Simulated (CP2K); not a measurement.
# PBE/DZVP-MOLOPT-SR-GTH (core potential) run of C2H3Cl (SMILES C=CCl)

What is the vertical singlet–triplet gap of C2H3Cl at PBE/DZVP-MOLOPT-SR-GTH (core potential)? 

The calculation is run with CP2K 2026.2.

2 further runs of the same task are left out: 1 that didn't finish, 1 set aside as unsound or not needed.

**Measured values to compare with.**

From NIST CCCBDB, for the gas: dipole moment 1.45 D.

The results are compared with them further down.

### 1 Starting point

C2H3Cl: 6 atoms, total charge 0, spin state singlet. SMILES: `C=CCl`. The shape is that of a PBE0-D4/def2-TZVP optimisation.

Bond lengths: C1–C2 1.320 Å, C2–Cl3 1.721 Å, C1–H4 1.083 Å, C1–H5 1.083 Å, C2–H6 1.083 Å. Angles: C1–C2–Cl3 123.5°, C1–C2–H6 123.6°, Cl3–C2–H6 112.9°, C2–C1–H4 122.1°, C2–C1–H5 119.4°, H4–C1–H5 118.4°.

### 2 A single-point energy at PBE/DZVP-MOLOPT-SR-GTH (core potential)

qs.inp

```
&FORCE_EVAL
  METHOD Quickstep
  &DFT
    BASIS_SET_FILE_NAME BASIS_MOLOPT
    POTENTIAL_FILE_NAME GTH_POTENTIALS
    &QS
      METHOD GPW
      EPS_DEFAULT 1.0E-10
    &END QS
    # real-space grids
    &MGRID
      CUTOFF 400
      REL_CUTOFF 50
      NGRIDS 4
    &END MGRID
    &POISSON
      PERIODIC NONE
      POISSON_SOLVER MULTIPOLE
    &END POISSON
    &SCF
      SCF_GUESS ATOMIC
      EPS_SCF 1.0E-06
      MAX_SCF 50
      &OT
        MINIMIZER DIIS
        PRECONDITIONER FULL_ALL
      &END OT
      &OUTER_SCF
        EPS_SCF 1.0E-06
        MAX_SCF 10
      &END OUTER_SCF
    &END SCF
    &XC
      &XC_FUNCTIONAL PBE
      &END XC_FUNCTIONAL
    &END XC
    &PRINT
      &MOMENTS
        PERIODIC F
        REFERENCE COM
        MAX_MOMENT 1
      &END MOMENTS
      &MO_CUBES
        NLUMO 3
        NHOMO -1
        WRITE_CUBE F
      &END MO_CUBES
      &HIRSHFELD OFF
      &END HIRSHFELD
    &END PRINT
  &END DFT
  # atoms, cell and kinds
  &SUBSYS
    &CELL
      ABC 8.8 9.8 9.2
      PERIODIC NONE
    &END CELL
    &COORD
      C      3.930975     5.283035     4.094835
      C      4.771305     5.069455     5.089845
      Cl     5.290215     3.501475     5.573655
      H      3.509785     4.473285     3.512725
      H      3.648145     6.298525     3.845745
      H      5.206595     5.860315     5.687275
    &END COORD
    &KIND C
      BASIS_SET DZVP-MOLOPT-SR-GTH-q4
      POTENTIAL GTH-PBE-q4
    &END KIND
    &KIND Cl
      BASIS_SET DZVP-MOLOPT-SR-GTH-q7
      POTENTIAL GTH-PBE-q7
    &END KIND
    &KIND H
      BASIS_SET DZVP-MOLOPT-SR-GTH-q1
      POTENTIAL GTH-PBE-q1
    &END KIND
  &END SUBSYS
&END FORCE_EVAL

&GLOBAL
  PROJECT_NAME qs
  RUN_TYPE ENERGY
  PRINT_LEVEL MEDIUM
&END GLOBAL
```

On the command line:

```console
$ OMP_NUM_THREADS=1 cp2k.psmp qs.inp > qs.out
```

Log:

```text
CP2K| version string:                                       CP2K version 2026.2
[...]
 GLOBAL| Method name                                                        CP2K
[...]
 GLOBAL| Run type                                                         ENERGY
[...]
 DFT| Spin restricted Kohn-Sham (RKS) calculation                            RKS
 DFT| Multiplicity                                                             1
[...]
 DFT| Charge                                                                   0
[...]
 FUNCTIONAL| PBE:
 QS| Method:                                                                 GPW
[...]
 QS| Density cutoff [a.u.]:                                                200.0
[...]
 QS| Relative density cutoff [a.u.]:                                        25.0
[...]
                             - Atoms:                                          6
[...]
                             - Spherical basis functions:                     54
[...]
 Number of electrons:                                                         18
[...]
     1 OT DIIS     0.15E+00    0.7     0.20334353       -26.7784776982 -2.68E+01
[...]
    22 OT DIIS     0.15E+00    0.8     0.00000074       -28.1117611807 -2.61E-11
  *** SCF run converged in    22 steps ***
[...]
  Overlap energy of the core charge distribution:               0.00000235875469
  Self energy of the core charge distribution:                -64.61520552750451
  Core Hamiltonian energy:                                     17.58458744253470
  Hartree energy:                                              26.36004761970495
  Exchange-correlation energy:                                 -7.44119307415549
  Total energy:                                               -28.11176118066566
[...]
                     Mulliken Population Analysis
 #  Atom  Element  Kind  Atomic population                           Net charge
       1     C        1          4.104075                             -0.104075
       2     C        1          4.072239                             -0.072239
       3     Cl       2          7.013380                             -0.013380
       4     H        3          0.941817                              0.058183
       5     H        3          0.937615                              0.062385
       6     H        3          0.930874                              0.069126
 # Total charge                             18.000000                 -0.000000
[...]
  Dipole moment [Debye]
    X= -0.4013090E+00 Y=  0.1019408E+01 Z= -0.3911225E+00  Total=      1.1632793
[...]
 HOMO - LUMO gap [eV] :    5.210622
 ENERGY| Total FORCE_EVAL ( QS ) energy [hartree]            -28.111761180665656
[...]
```

Run time: 18 s. Hardware: 1 thread of Arm Neoverse V2, shared host; peak memory 0.67 GiB.

### 3 The triplet

job.inp

```
&GLOBAL
  PROJECT_NAME job
  RUN_TYPE ENERGY
  PRINT_LEVEL MEDIUM
&END GLOBAL

&FORCE_EVAL
  METHOD QS
  &DFT
    BASIS_SET_FILE_NAME BASIS_MOLOPT
    POTENTIAL_FILE_NAME GTH_POTENTIALS
    MULTIPLICITY 3
    UNRESTRICTED_KOHN_SHAM T
    &QS
      METHOD GPW
      EPS_DEFAULT 1.0E-10
    &END QS
    ! plane-wave cutoff in Ry
    &MGRID
      CUTOFF 400
      REL_CUTOFF 50
      NGRIDS 4
    &END MGRID
    &POISSON
      PERIODIC NONE
      POISSON_SOLVER MULTIPOLE
    &END POISSON
    ! self-consistent field
    &SCF
      SCF_GUESS ATOMIC
      EPS_SCF 1.0E-06
      MAX_SCF 40
      &OT
        MINIMIZER DIIS
        PRECONDITIONER FULL_SINGLE_INVERSE
      &END OT
      &OUTER_SCF
        EPS_SCF 1.0E-06
        MAX_SCF 8
      &END OUTER_SCF
    &END SCF
    ! functional
    &XC
      &XC_FUNCTIONAL PBE
      &END XC_FUNCTIONAL
    &END XC
    &PRINT
      &MOMENTS
        PERIODIC F
        REFERENCE COM
        MAX_MOMENT 1
      &END MOMENTS
      &MO_CUBES
        NLUMO 5
        NHOMO -1
        WRITE_CUBE F
      &END MO_CUBES
      &HIRSHFELD OFF
      &END HIRSHFELD
    &END PRINT
  &END DFT
  &SUBSYS
    ! box in angstrom
    &CELL
      ABC 8.8 9.8 9.2
      PERIODIC NONE
    &END CELL
    &COORD
      SCALED T
      C    0.44670170   0.53908520   0.44509076
      C    0.54219375   0.51729133   0.55324402
      Cl   0.60116080   0.35729337   0.60583207
      H    0.39883920   0.45645765   0.38181793
      H    0.41456193   0.64270663   0.41801576
      H    0.59165852   0.59799133   0.61818207
    &END COORD
    &KIND C
      BASIS_SET DZVP-MOLOPT-SR-GTH-q4
      POTENTIAL GTH-PBE-q4
    &END KIND
    &KIND Cl
      BASIS_SET DZVP-MOLOPT-SR-GTH-q7
      POTENTIAL GTH-PBE-q7
    &END KIND
    &KIND H
      BASIS_SET DZVP-MOLOPT-SR-GTH-q1
      POTENTIAL GTH-PBE-q1
    &END KIND
  &END SUBSYS
&END FORCE_EVAL
```

On the command line:

```console
$ OMP_NUM_THREADS=1 cp2k.psmp job.inp > job.out
```

Log:

```text
CP2K| version string:                                       CP2K version 2026.2
[...]
 GLOBAL| Method name                                                        CP2K
[...]
 GLOBAL| Run type                                                         ENERGY
[...]
 DFT| Spin unrestricted (spin-polarized) Kohn-Sham calculation               UKS
 DFT| Multiplicity                                                             3
[...]
 DFT| Charge                                                                   0
[...]
 FUNCTIONAL| PBE:
 QS| Method:                                                                 GPW
[...]
 QS| Density cutoff [a.u.]:                                                200.0
[...]
 QS| Relative density cutoff [a.u.]:                                        25.0
[...]
                             - Atoms:                                          6
[...]
                             - Spherical basis functions:                     54
[...]
 Number of electrons:                                                         10
[...]
     1 OT DIIS     0.80E-01    1.2     0.08615119       -26.7904759566 -2.68E+01
[...]
    33 OT DIIS     0.80E-01    1.3     0.00000090       -27.9597723157 -7.18E-10
  *** SCF run converged in    33 steps ***
[...]
  Overlap energy of the core charge distribution:               0.00000235875406
  Self energy of the core charge distribution:                -64.61520552750451
  Core Hamiltonian energy:                                     17.87041236582598
  Hartree energy:                                              26.28409071600435
  Exchange-correlation energy:                                 -7.49907222882671
  Total energy:                                               -27.95977231574684
[...]
                     Mulliken Population Analysis
 #  Atom  Element  Kind  Atomic population (alpha,beta) Net charge  Spin moment
       1     C        1         2.546969     1.573360    -0.120328     0.973609
       2     C        1         2.474077     1.616661    -0.090737     0.857416
       3     Cl       2         3.583977     3.390665     0.025358     0.193312
       4     H        3         0.470129     0.475677     0.054194    -0.005548
       5     H        3         0.464034     0.471558     0.064408    -0.007525
       6     H        3         0.460815     0.472079     0.067106    -0.011264
 # Total charge and spin       10.000000     8.000000     0.000000     2.000000
[...]
  Dipole moment [Debye]
    X= -0.1884920E+00 Y=  0.6600596E+00 Z= -0.1675653E+00  Total=      0.7066017
[...]
 HOMO - LUMO gap [eV] :    2.466363
 ENERGY| Total FORCE_EVAL ( QS ) energy [hartree]            -27.959772315746836
[...]
```

It took 44 s on 1 thread of Arm Neoverse V2, shared host; peak memory 0.84 GiB.

### 4 Outcome

Level: PBE/DZVP-MOLOPT-SR-GTH (core potential).

| quantity | value |
| --- | --- |
| singlet: total energy | -28.11176 Eh |
| singlet: dipole moment | 1.16 D |
| singlet: HOMO energy | -6.24 eV |
| singlet: LUMO energy | -1.03 eV |
| singlet: HOMO–LUMO gap | 5.21 eV |
| triplet: total energy | -27.95977 Eh |
| triplet: dipole moment | 0.71 D |
| triplet: HOMO energy (highest over α and β) | -2.10 eV |
| triplet: ⟨S²⟩ | 2.007 |
| vertical energy of the triplet above the singlet | 4.136 eV |

In words: At this shape the triplet lies 4.14 eV (95 kcal/mol) above the singlet. At PBE/DZVP-MOLOPT-SR-GTH: Experiment gives 1.45 D for the dipole moment (NIST CCCBDB), so the computed value is 0.29 D (20 %) too low.
